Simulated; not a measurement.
# AlNH₃ (quartet): wB97M-V, B2PLYP, RPA-PBE over a scan of the distance Al1–H4 along a hydrogen transfer, cc-pVDZ, part 2 of 3

Gaussian basis; cc-pVDZ, all electrons in the functionals, frozen cores in the correlation of double hybrids and RPA. The steps go on from the part before.

**10. wB97M-V, 1.991 Å**

The input, in.yaml:

```yaml
crystal:
  periodic: [false, false, false]
  atoms:
    - {symbol: Al, position_ang: [-0.973885, 0.000000, 0.000000]}
    - {symbol: H, position_ang: [-1.766809, 1.373384, 0.000000]}
    - {symbol: H, position_ang: [-1.766809, -1.373384, 0.000000]}
    - {symbol: H, position_ang: [1.017115, 0.000000, 0.000000]}
    - {symbol: N, position_ang: [2.057115, 0.000000, 0.000000]}
basis:
  gaussian: {orbitals: cc-pVDZ}
magnetization: {spin_polarized: true, initial_magnetization: 3}
hamiltonian: {xc: {name: wB97M-V}}
output: {orbitals: {seedname: orbitals}}
```

The run is started by

```console
$ dft run in.yaml --threads 1 --pin off --events-out ev --progress --plain --max-ram 2393MiB
```

Standard output (excerpt; [...] marks lines left out):

```text
Functional definition: wB97M-V
  name "wB97M-V"
  cite "Mardirossian & Head-Gordon, J. Chem. Phys. 144, 214110 (2016) doi:10.1063/1.4952647"
  cite "Becke, J. Chem. Phys. 107, 8554 (1997) doi:10.1063/1.475007"
  cite "Vydrov & Van Voorhis, J. Chem. Phys. 133, 244103 (2010) doi:10.1063/1.3521275"
  # Of w^i u^j: cxij and so on, Table III.
[...]
  gx(w, u) = 1 - cx + cx01*u + cx10*w
[...]
446 factors; integrals over basis functions are off by at most 1.5e-3 eV
156 factors; integrals over basis functions are off by at most 1.4e-5 eV
[...]
mean field -8128.45521853 eV, -298.7152196163 hartree, gradient 4.2e-6 eV, S^2 3.756744; 0 other end points of the search recorded, 0 dependent functions left out
reference -8128.45526193 eV, -298.7152212112 hartree; 13, 10 occupied and 34, 37 virtual orbitals, 446 factors
Total energy: -8128.45526193 eV, -298.7152212112 hartree
```

It took 6 s on 1 thread of Arm Neoverse V1, shared host.

From the report: ⟨S²⟩ of the determinant 3.757 (pure quartet: 3.75).

From 1.586 Å: -95.1 meV.

**11. B2PLYP, 1.475 Å**

The input, in.yaml:

```yaml
crystal:
  periodic: [false, false, false]
  atoms:
    - {symbol: Al, position_ang: [-0.962068, 0.000000, 0.000000]}
    - {symbol: H, position_ang: [-1.754991, 1.373384, 0.000000]}
    - {symbol: H, position_ang: [-1.754991, -1.373384, 0.000000]}
    - {symbol: H, position_ang: [0.512932, 0.000000, 0.000000]}
    - {symbol: N, position_ang: [2.068932, 0.000000, 0.000000]}
basis:
  gaussian: {orbitals: cc-pVDZ}
magnetization: {spin_polarized: true, initial_magnetization: 3}
hamiltonian: {xc: {name: B2PLYP}}
correlation: {electrons: outside_noble_gas}
```

The command is unchanged.

Standard output (excerpt; [...] marks lines left out):

```text
Functional definition: B2PLYP
  name "B2PLYP"
  cite "Grimme, J. Chem. Phys. 124, 034108 (2006) doi:10.1063/1.2148954"
  cite "Becke, Phys. Rev. A 38, 3098 (1988) doi:10.1103/PhysRevA.38.3098"
  cite "Lee, Yang & Parr, Phys. Rev. B 37, 785 (1988) doi:10.1103/PhysRevB.37.785"
[...]
448 factors; integrals over basis functions are off by at most 1.5e-3 eV
[...]
mean field -8123.45296952 eV, -298.5313903556 hartree, gradient 4.9e-6 eV, S^2 3.758531; 0 other end points of the search recorded, 0 dependent functions left out
6 core orbitals not correlated: weight in the atoms' cores, before any rotation towards them, 1.000 or more for the frozen orbitals, at most 0.000 for the correlated occupied ones
reference -8123.45310995 eV, -298.5313955165 hartree; 7, 4 occupied and 34, 37 virtual orbitals, 448 factors
second order -5.29454741 eV of doubles, -0.00000000 eV of singles
Total energy: -8124.88263775 eV, -298.5839296942 hartree
```

It took 1.7 s on 1 thread of Arm Neoverse V1, shared host.

From the report: ⟨S²⟩ of the determinant 3.759 (pure quartet: 3.75).

**12. B2PLYP, 1.586 Å**

The input, in.yaml:

```yaml
crystal:
  periodic: [false, false, false]
  atoms:
    - {symbol: Al, position_ang: [-0.964606, 0.000000, 0.000000]}
    - {symbol: H, position_ang: [-1.757530, 1.373384, 0.000000]}
    - {symbol: H, position_ang: [-1.757530, -1.373384, 0.000000]}
    - {symbol: H, position_ang: [0.621241, 0.000000, 0.000000]}
    - {symbol: N, position_ang: [2.066394, 0.000000, 0.000000]}
basis:
  gaussian: {orbitals: cc-pVDZ}
magnetization: {spin_polarized: true, initial_magnetization: 3}
hamiltonian: {xc: {name: B2PLYP}}
correlation: {electrons: outside_noble_gas}
```

Launched as before.

Standard output (excerpt; [...] marks lines left out):

```text
Functional definition: B2PLYP
  name "B2PLYP"
  cite "Grimme, J. Chem. Phys. 124, 034108 (2006) doi:10.1063/1.2148954"
  cite "Becke, Phys. Rev. A 38, 3098 (1988) doi:10.1103/PhysRevA.38.3098"
  cite "Lee, Yang & Parr, Phys. Rev. B 37, 785 (1988) doi:10.1103/PhysRevB.37.785"
[...]
448 factors; integrals over basis functions are off by at most 1.0e-3 eV
[...]
mean field -8123.46954706 eV, -298.5319995690 hartree, gradient 7.3e-6 eV, S^2 3.764050; 0 other end points of the search recorded, 0 dependent functions left out
6 core orbitals not correlated: weight in the atoms' cores, before any rotation towards them, 1.000 or more for the frozen orbitals, at most 0.000 for the correlated occupied ones
reference -8123.46968778 eV, -298.5320047402 hartree; 7, 4 occupied and 34, 37 virtual orbitals, 448 factors
second order -5.43964815 eV of doubles, -0.00000000 eV of singles
Total energy: -8124.93839278 eV, -298.5859786535 hartree
```

It took 1.7 s on 1 thread of Arm Neoverse V1, shared host.

From the report: ⟨S²⟩ of the determinant 3.764 (pure quartet: 3.75).

**13. B2PLYP, 1.644 Å**

The input, in.yaml:

```yaml
crystal:
  periodic: [false, false, false]
  atoms:
    - {symbol: Al, position_ang: [-0.965938, 0.000000, 0.000000]}
    - {symbol: H, position_ang: [-1.758862, 1.373384, 0.000000]}
    - {symbol: H, position_ang: [-1.758862, -1.373384, 0.000000]}
    - {symbol: H, position_ang: [0.678062, 0.000000, 0.000000]}
    - {symbol: N, position_ang: [2.065062, 0.000000, 0.000000]}
basis:
  gaussian: {orbitals: cc-pVDZ}
magnetization: {spin_polarized: true, initial_magnetization: 3}
hamiltonian: {xc: {name: B2PLYP}}
correlation: {electrons: outside_noble_gas}
```

Same command.

Standard output (excerpt; [...] marks lines left out):

```text
Functional definition: B2PLYP
  name "B2PLYP"
  cite "Grimme, J. Chem. Phys. 124, 034108 (2006) doi:10.1063/1.2148954"
  cite "Becke, Phys. Rev. A 38, 3098 (1988) doi:10.1103/PhysRevA.38.3098"
  cite "Lee, Yang & Parr, Phys. Rev. B 37, 785 (1988) doi:10.1103/PhysRevB.37.785"
[...]
448 factors; integrals over basis functions are off by at most 1.0e-3 eV
[...]
mean field -8123.44616378 eV, -298.5311402493 hartree, gradient 8.6e-6 eV, S^2 3.767616; 0 other end points of the search recorded, 0 dependent functions left out
6 core orbitals not correlated: weight in the atoms' cores, before any rotation towards them, 1.000 or more for the frozen orbitals, at most 0.000 for the correlated occupied ones
reference -8123.44630485 eV, -298.5311454337 hartree; 7, 4 occupied and 34, 37 virtual orbitals, 448 factors
second order -5.52297554 eV of doubles, -0.00000000 eV of singles
Total energy: -8124.93750825 eV, -298.5859461477 hartree
```

Run time: 1.7 s. Hardware: 1 thread of Arm Neoverse V1, shared host.

From the report: ⟨S²⟩ of the determinant 3.768 (pure quartet: 3.75).

From 1.586 Å: +0.9 meV.

**14. B2PLYP, 1.702 Å**

The input, in.yaml:

```yaml
crystal:
  periodic: [false, false, false]
  atoms:
    - {symbol: Al, position_ang: [-0.967266, 0.000000, 0.000000]}
    - {symbol: H, position_ang: [-1.760190, 1.373384, 0.000000]}
    - {symbol: H, position_ang: [-1.760190, -1.373384, 0.000000]}
    - {symbol: H, position_ang: [0.734734, 0.000000, 0.000000]}
    - {symbol: N, position_ang: [2.063734, 0.000000, 0.000000]}
basis:
  gaussian: {orbitals: cc-pVDZ}
magnetization: {spin_polarized: true, initial_magnetization: 3}
hamiltonian: {xc: {name: B2PLYP}}
correlation: {electrons: outside_noble_gas}
```

Same command.

Standard output (excerpt; [...] marks lines left out):

```text
Functional definition: B2PLYP
  name "B2PLYP"
  cite "Grimme, J. Chem. Phys. 124, 034108 (2006) doi:10.1063/1.2148954"
  cite "Becke, Phys. Rev. A 38, 3098 (1988) doi:10.1103/PhysRevA.38.3098"
  cite "Lee, Yang & Parr, Phys. Rev. B 37, 785 (1988) doi:10.1103/PhysRevB.37.785"
[...]
446 factors; integrals over basis functions are off by at most 1.4e-3 eV
[...]
mean field -8123.42763292 eV, -298.5304592527 hartree, gradient 2.7e-6 eV, S^2 3.770550; 0 other end points of the search recorded, 0 dependent functions left out
6 core orbitals not correlated: weight in the atoms' cores, before any rotation towards them, 1.000 or more for the frozen orbitals, at most 0.000 for the correlated occupied ones
reference -8123.42777452 eV, -298.5304644564 hartree; 7, 4 occupied and 34, 37 virtual orbitals, 446 factors
second order -5.60136016 eV of doubles, -0.00000000 eV of singles
Total energy: -8124.94014176 eV, -298.5860429275 hartree
```

Wall time 1.7 s (1 thread of Arm Neoverse V1, shared host).

From the report: ⟨S²⟩ of the determinant 3.771 (pure quartet: 3.75).

From 1.586 Å: -1.7 meV.

**15. B2PLYP, 1.759 Å**

The input, in.yaml:

```yaml
crystal:
  periodic: [false, false, false]
  atoms:
    - {symbol: Al, position_ang: [-0.968572, 0.000000, 0.000000]}
    - {symbol: H, position_ang: [-1.761495, 1.373384, 0.000000]}
    - {symbol: H, position_ang: [-1.761495, -1.373384, 0.000000]}
    - {symbol: H, position_ang: [0.790428, 0.000000, 0.000000]}
    - {symbol: N, position_ang: [2.062428, 0.000000, 0.000000]}
basis:
  gaussian: {orbitals: cc-pVDZ}
magnetization: {spin_polarized: true, initial_magnetization: 3}
hamiltonian: {xc: {name: B2PLYP}}
correlation: {electrons: outside_noble_gas}
```

The command is unchanged.

Standard output (excerpt; [...] marks lines left out):

```text
Functional definition: B2PLYP
  name "B2PLYP"
  cite "Grimme, J. Chem. Phys. 124, 034108 (2006) doi:10.1063/1.2148954"
  cite "Becke, Phys. Rev. A 38, 3098 (1988) doi:10.1103/PhysRevA.38.3098"
  cite "Lee, Yang & Parr, Phys. Rev. B 37, 785 (1988) doi:10.1103/PhysRevB.37.785"
[...]
446 factors; integrals over basis functions are off by at most 1.3e-3 eV
[...]
mean field -8123.42871130 eV, -298.5304988824 hartree, gradient 7.6e-6 eV, S^2 3.771704; 0 other end points of the search recorded, 0 dependent functions left out
6 core orbitals not correlated: weight in the atoms' cores, before any rotation towards them, 1.000 or more for the frozen orbitals, at most 0.000 for the correlated occupied ones
reference -8123.42885358 eV, -298.5305041111 hartree; 7, 4 occupied and 34, 37 virtual orbitals, 446 factors
second order -5.66228600 eV of doubles, -0.00000000 eV of singles
Total energy: -8124.95767080 eV, -298.5866871077 hartree
```

It took 1.6 s on 1 thread of Arm Neoverse V1, shared host.

From the report: ⟨S²⟩ of the determinant 3.772 (pure quartet: 3.75).

From 1.586 Å: -19.3 meV.

**16. B2PLYP, 1.817 Å**

The input, in.yaml:

```yaml
crystal:
  periodic: [false, false, false]
  atoms:
    - {symbol: Al, position_ang: [-0.969900, 0.000000, 0.000000]}
    - {symbol: H, position_ang: [-1.762824, 1.373384, 0.000000]}
    - {symbol: H, position_ang: [-1.762824, -1.373384, 0.000000]}
    - {symbol: H, position_ang: [0.847100, 0.000000, 0.000000]}
    - {symbol: N, position_ang: [2.061100, 0.000000, 0.000000]}
basis:
  gaussian: {orbitals: cc-pVDZ}
magnetization: {spin_polarized: true, initial_magnetization: 3}
hamiltonian: {xc: {name: B2PLYP}}
correlation: {electrons: outside_noble_gas}
```

Launched as before.

Standard output (excerpt; [...] marks lines left out):

```text
Functional definition: B2PLYP
  name "B2PLYP"
  cite "Grimme, J. Chem. Phys. 124, 034108 (2006) doi:10.1063/1.2148954"
  cite "Becke, Phys. Rev. A 38, 3098 (1988) doi:10.1103/PhysRevA.38.3098"
  cite "Lee, Yang & Parr, Phys. Rev. B 37, 785 (1988) doi:10.1103/PhysRevB.37.785"
[...]
448 factors; integrals over basis functions are off by at most 1.1e-3 eV
[...]
mean field -8123.45465349 eV, -298.5314522403 hartree, gradient 4.2e-6 eV, S^2 3.770645; 0 other end points of the search recorded, 0 dependent functions left out
6 core orbitals not correlated: weight in the atoms' cores, before any rotation towards them, 1.000 or more for the frozen orbitals, at most 0.000 for the correlated occupied ones
reference -8123.45479655 eV, -298.5314574977 hartree; 7, 4 occupied and 34, 37 virtual orbitals, 448 factors
second order -5.69553885 eV of doubles, -0.00000000 eV of singles
Total energy: -8124.99259204 eV, -298.5879704397 hartree
```

Run time: 1.6 s. Hardware: 1 thread of Arm Neoverse V1, shared host.

From the report: ⟨S²⟩ of the determinant 3.771 (pure quartet: 3.75).

From 1.586 Å: -54.2 meV.

**17. B2PLYP, 1.875 Å**

The input, in.yaml:

```yaml
crystal:
  periodic: [false, false, false]
  atoms:
    - {symbol: Al, position_ang: [-0.971228, 0.000000, 0.000000]}
    - {symbol: H, position_ang: [-1.764152, 1.373384, 0.000000]}
    - {symbol: H, position_ang: [-1.764152, -1.373384, 0.000000]}
    - {symbol: H, position_ang: [0.903772, 0.000000, 0.000000]}
    - {symbol: N, position_ang: [2.059772, 0.000000, 0.000000]}
basis:
  gaussian: {orbitals: cc-pVDZ}
magnetization: {spin_polarized: true, initial_magnetization: 3}
hamiltonian: {xc: {name: B2PLYP}}
correlation: {electrons: outside_noble_gas}
```

The command is unchanged.

Standard output (excerpt; [...] marks lines left out):

```text
Functional definition: B2PLYP
  name "B2PLYP"
  cite "Grimme, J. Chem. Phys. 124, 034108 (2006) doi:10.1063/1.2148954"
  cite "Becke, Phys. Rev. A 38, 3098 (1988) doi:10.1103/PhysRevA.38.3098"
  cite "Lee, Yang & Parr, Phys. Rev. B 37, 785 (1988) doi:10.1103/PhysRevB.37.785"
[...]
448 factors; integrals over basis functions are off by at most 1.0e-3 eV
[...]
mean field -8123.49699519 eV, -298.5330082693 hartree, gradient 5.7e-6 eV, S^2 3.768023; 0 other end points of the search recorded, 0 dependent functions left out
6 core orbitals not correlated: weight in the atoms' cores, before any rotation towards them, 1.000 or more for the frozen orbitals, at most 0.000 for the correlated occupied ones
reference -8123.49713901 eV, -298.5330135545 hartree; 7, 4 occupied and 34, 37 virtual orbitals, 448 factors
second order -5.69269400 eV of doubles, -0.00000000 eV of singles
Total energy: -8125.03416639 eV, -298.5894982688 hartree
```

It took 1.6 s on 1 thread of Arm Neoverse V1, shared host.

From the report: ⟨S²⟩ of the determinant 3.768 (pure quartet: 3.75).

From 1.586 Å: -95.8 meV.

**18. B2PLYP, 1.933 Å**

The input, in.yaml:

```yaml
crystal:
  periodic: [false, false, false]
  atoms:
    - {symbol: Al, position_ang: [-0.972557, 0.000000, 0.000000]}
    - {symbol: H, position_ang: [-1.765480, 1.373384, 0.000000]}
    - {symbol: H, position_ang: [-1.765480, -1.373384, 0.000000]}
    - {symbol: H, position_ang: [0.960443, 0.000000, 0.000000]}
    - {symbol: N, position_ang: [2.058443, 0.000000, 0.000000]}
basis:
  gaussian: {orbitals: cc-pVDZ}
magnetization: {spin_polarized: true, initial_magnetization: 3}
hamiltonian: {xc: {name: B2PLYP}}
correlation: {electrons: outside_noble_gas}
```

Launched as before.

Standard output (excerpt; [...] marks lines left out):

```text
Functional definition: B2PLYP
  name "B2PLYP"
  cite "Grimme, J. Chem. Phys. 124, 034108 (2006) doi:10.1063/1.2148954"
  cite "Becke, Phys. Rev. A 38, 3098 (1988) doi:10.1103/PhysRevA.38.3098"
  cite "Lee, Yang & Parr, Phys. Rev. B 37, 785 (1988) doi:10.1103/PhysRevB.37.785"
[...]
448 factors; integrals over basis functions are off by at most 1.0e-3 eV
[...]
mean field -8123.53167119 eV, -298.5342825886 hartree, gradient 5.3e-6 eV, S^2 3.765079; 0 other end points of the search recorded, 0 dependent functions left out
6 core orbitals not correlated: weight in the atoms' cores, before any rotation towards them, 1.000 or more for the frozen orbitals, at most 0.000 for the correlated occupied ones
reference -8123.53181564 eV, -298.5342878972 hartree; 7, 4 occupied and 34, 37 virtual orbitals, 448 factors
second order -5.65620612 eV of doubles, -0.00000000 eV of singles
Total energy: -8125.05899129 eV, -298.5904105673 hartree
```

Wall time 1.6 s (1 thread of Arm Neoverse V1, shared host).

From the report: ⟨S²⟩ of the determinant 3.765 (pure quartet: 3.75).

From 1.586 Å: -120.6 meV.

**19. B2PLYP, 1.991 Å**

The input, in.yaml:

```yaml
crystal:
  periodic: [false, false, false]
  atoms:
    - {symbol: Al, position_ang: [-0.973885, 0.000000, 0.000000]}
    - {symbol: H, position_ang: [-1.766809, 1.373384, 0.000000]}
    - {symbol: H, position_ang: [-1.766809, -1.373384, 0.000000]}
    - {symbol: H, position_ang: [1.017115, 0.000000, 0.000000]}
    - {symbol: N, position_ang: [2.057115, 0.000000, 0.000000]}
basis:
  gaussian: {orbitals: cc-pVDZ}
magnetization: {spin_polarized: true, initial_magnetization: 3}
hamiltonian: {xc: {name: B2PLYP}}
correlation: {electrons: outside_noble_gas}
```

Launched as before.

Standard output (excerpt; [...] marks lines left out):

```text
Functional definition: B2PLYP
  name "B2PLYP"
  cite "Grimme, J. Chem. Phys. 124, 034108 (2006) doi:10.1063/1.2148954"
  cite "Becke, Phys. Rev. A 38, 3098 (1988) doi:10.1103/PhysRevA.38.3098"
  cite "Lee, Yang & Parr, Phys. Rev. B 37, 785 (1988) doi:10.1103/PhysRevB.37.785"
[...]
446 factors; integrals over basis functions are off by at most 1.5e-3 eV
[...]
mean field -8123.52028683 eV, -298.5338642212 hartree, gradient 4.5e-6 eV, S^2 3.762649; 0 other end points of the search recorded, 0 dependent functions left out
6 core orbitals not correlated: weight in the atoms' cores, before any rotation towards them, 1.000 or more for the frozen orbitals, at most 0.000 for the correlated occupied ones
reference -8123.52043177 eV, -298.5338695478 hartree; 7, 4 occupied and 34, 37 virtual orbitals, 446 factors
second order -5.59565994 eV of doubles, -0.00000000 eV of singles
Total energy: -8125.03125996 eV, -298.5893914595 hartree
```

It took 1.6 s on 1 thread of Arm Neoverse V1, shared host.

From the report: ⟨S²⟩ of the determinant 3.763 (pure quartet: 3.75).

From 1.586 Å: -92.9 meV.

**20. RPA-PBE, 1.475 Å**

The input, in.yaml:

```yaml
crystal:
  periodic: [false, false, false]
  atoms:
    - {symbol: Al, position_ang: [-0.962068, 0.000000, 0.000000]}
    - {symbol: H, position_ang: [-1.754991, 1.373384, 0.000000]}
    - {symbol: H, position_ang: [-1.754991, -1.373384, 0.000000]}
    - {symbol: H, position_ang: [0.512932, 0.000000, 0.000000]}
    - {symbol: N, position_ang: [2.068932, 0.000000, 0.000000]}
basis:
  gaussian: {orbitals: cc-pVDZ}
magnetization: {spin_polarized: true, initial_magnetization: 3}
hamiltonian: {xc: {name: PBE}}
correlation: {method: rpa, electrons: outside_noble_gas}
```

Same command.

Standard output (excerpt; [...] marks lines left out):

```text
Functional definition: PBE
  name "PBE"
  cite "Perdew, Burke & Ernzerhof, Phys. Rev. Lett. 77, 3865 (1996) doi:10.1103/PhysRevLett.77.3865"
  parent pbe
[...]
448 factors; integrals over basis functions are off by at most 1.5e-3 eV
[...]
mean field -8123.65348024 eV, -298.5387589888 hartree, gradient 9.2e-6 eV, S^2 3.753657; 0 other end points of the search recorded, 0 dependent functions left out
6 core orbitals not correlated: weight in the atoms' cores, before any rotation towards them, 1.000 or more for the frozen orbitals, at most 0.000 for the correlated occupied ones
reference -8107.65348696 eV, -297.9507700809 hartree; 7, 4 occupied and 34, 37 virtual orbitals, 448 factors
Total energy: -8117.16811533 eV, -298.3004262243 hartree
```

It took 1.3 s on 1 thread of Arm Neoverse V1, shared host.

From the report: ⟨S²⟩ of the determinant 3.754 (pure quartet: 3.75).

**21. RPA-PBE, 1.586 Å**

The input, in.yaml:

```yaml
crystal:
  periodic: [false, false, false]
  atoms:
    - {symbol: Al, position_ang: [-0.964606, 0.000000, 0.000000]}
    - {symbol: H, position_ang: [-1.757530, 1.373384, 0.000000]}
    - {symbol: H, position_ang: [-1.757530, -1.373384, 0.000000]}
    - {symbol: H, position_ang: [0.621241, 0.000000, 0.000000]}
    - {symbol: N, position_ang: [2.066394, 0.000000, 0.000000]}
basis:
  gaussian: {orbitals: cc-pVDZ}
magnetization: {spin_polarized: true, initial_magnetization: 3}
hamiltonian: {xc: {name: PBE}}
correlation: {method: rpa, electrons: outside_noble_gas}
```

Launched as before.

Standard output (excerpt; [...] marks lines left out):

```text
Functional definition: PBE
  name "PBE"
  cite "Perdew, Burke & Ernzerhof, Phys. Rev. Lett. 77, 3865 (1996) doi:10.1103/PhysRevLett.77.3865"
  parent pbe
[...]
448 factors; integrals over basis functions are off by at most 1.0e-3 eV
[...]
mean field -8123.83297881 eV, -298.5453554394 hartree, gradient 7.2e-6 eV, S^2 3.754910; 1 other end points of the search recorded, 0 dependent functions left out
6 core orbitals not correlated: weight in the atoms' cores, before any rotation towards them, 1.000 or more for the frozen orbitals, at most 0.000 for the correlated occupied ones
reference -8107.53575068 eV, -297.9464433525 hartree; 7, 4 occupied and 34, 37 virtual orbitals, 448 factors
Total energy: -8117.21878644 eV, -298.3022883532 hartree
```

Run time: 1.8 s. Hardware: 1 thread of Arm Neoverse V1, shared host.

From the report: ⟨S²⟩ of the determinant 3.755 (pure quartet: 3.75).

**22. RPA-PBE, 1.644 Å**

The input, in.yaml:

```yaml
crystal:
  periodic: [false, false, false]
  atoms:
    - {symbol: Al, position_ang: [-0.965938, 0.000000, 0.000000]}
    - {symbol: H, position_ang: [-1.758862, 1.373384, 0.000000]}
    - {symbol: H, position_ang: [-1.758862, -1.373384, 0.000000]}
    - {symbol: H, position_ang: [0.678062, 0.000000, 0.000000]}
    - {symbol: N, position_ang: [2.065062, 0.000000, 0.000000]}
basis:
  gaussian: {orbitals: cc-pVDZ}
magnetization: {spin_polarized: true, initial_magnetization: 3}
hamiltonian: {xc: {name: PBE}}
correlation: {method: rpa, electrons: outside_noble_gas}
```

The command is unchanged.

Standard output (excerpt; [...] marks lines left out):

```text
Functional definition: PBE
  name "PBE"
  cite "Perdew, Burke & Ernzerhof, Phys. Rev. Lett. 77, 3865 (1996) doi:10.1103/PhysRevLett.77.3865"
  parent pbe
[...]
448 factors; integrals over basis functions are off by at most 1.0e-3 eV
[...]
mean field -8123.89279059 eV, -298.5475534820 hartree, gradient 7.5e-6 eV, S^2 3.755502; 4 other end points of the search recorded, 0 dependent functions left out
6 core orbitals not correlated: weight in the atoms' cores, before any rotation towards them, 1.000 or more for the frozen orbitals, at most 0.000 for the correlated occupied ones
reference -8107.45754904 eV, -297.9435694952 hartree; 7, 4 occupied and 34, 37 virtual orbitals, 448 factors
Total energy: -8117.22036974 eV, -298.3023465384 hartree
```

It took 3.7 s on 1 thread of Arm Neoverse V1, shared host.

From the report: ⟨S²⟩ of the determinant 3.756 (pure quartet: 3.75).

From 1.586 Å: -1.6 meV.

(Continued in part 3 of 3.)
